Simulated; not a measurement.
# Pb: computed property card

Pb:
```
Pb
1.0
    0.00000     2.52049     2.52049
    2.52049     0.00000     2.52049
    2.52049     2.52049     0.00000
Pb
1
Direct
  0.00000   0.00000   0.00000
```

Space group Fm-3m (No. 225), fcc (Cu type); conventional cell a = b = c = 5.0410 Å, α = β = γ = 90.00°.

Method: the unnamed program at the PBE level (PAW). The cell and atoms are relaxed at this level. Other levels are named where they apply.

### Cell and energy

```
Item                  Result
---------------  -----------
Volume per atom     32.02 Å³
Density          10.74 g/cm³
```

### Electronic structure

```
Property                                                                    Result
------------------------------------  --------------------------------------------
Electronic character                                             metallic (no gap)
Density of states at the Fermi level  0.53 states/eV per atom (mean over ±0.08 eV)
```

### Mechanics

```
Item                                                                          Result
--------------------------------------------  --------------------------------------
Bulk modulus (Birch–Murnaghan fit)                                          39.6 GPa
Pressure derivative B′                                                           4.7
Elastic constants (relaxed ions, GPa)             C11 = 47.2, C12 = 35.5, C44 = 16.3
Mechanical stability                          stable (all eigenvalues of C positive)
Hill bulk and shear moduli                                         39.4 and 10.8 GPa
Young's modulus                                                             29.8 GPa
Poisson's ratio                                                                 0.37
Debye temperature from the elastic constants                                   106 K
```

Measured values beside these (the calculation is for a static lattice, so differences also hold thermal and zero-point effects unless the basis says static lattice):

| quantity | measured | PBE | basis and source |
|---|---|---|---|
| a (Å) | 4.902 | 5.041 | static lattice; 0 K; as given in Gábor I. Csonka, John P. Perdew, Adrienn Ruzsinszky et al., Physical Review B (2009), arXiv:0903.4037 |
| B₀ (GPa) | 47.0 | 39.6 | static lattice; 0 K; corrected for temperature and zero-point phonon effects; as given in H. Levämäki, M. P. J. Punkkinen, K. Kokko et al., Physical Review B (2014), arXiv:1402.3671 |
| C11 (GPa) | 50.0 | 47.2 | temperature not stated; as given in Tobias Brink, Lena Langenohl, Hanna Bishara et al., Physical review. B. (2023), arXiv:2211.14170 |
| C12 (GPa) | 42.0 | 35.5 | temperature not stated; as given in Tobias Brink, Lena Langenohl, Hanna Bishara et al., Physical review. B. (2023), arXiv:2211.14170 |
| C44 (GPa) | 15.0 | 16.3 | temperature not stated; as given in Tobias Brink, Lena Langenohl, Hanna Bishara et al., Physical review. B. (2023), arXiv:2211.14170 |

The cell was relaxed with PBE under the symmetry of its start. As this level gives no gap, shear constants depend on the k-mesh and smearing (Fermi–Dirac, 0.1 eV here). Spin–orbit coupling is left out wherever it is not named.

Potentials: the later of the program's two PAW sets.
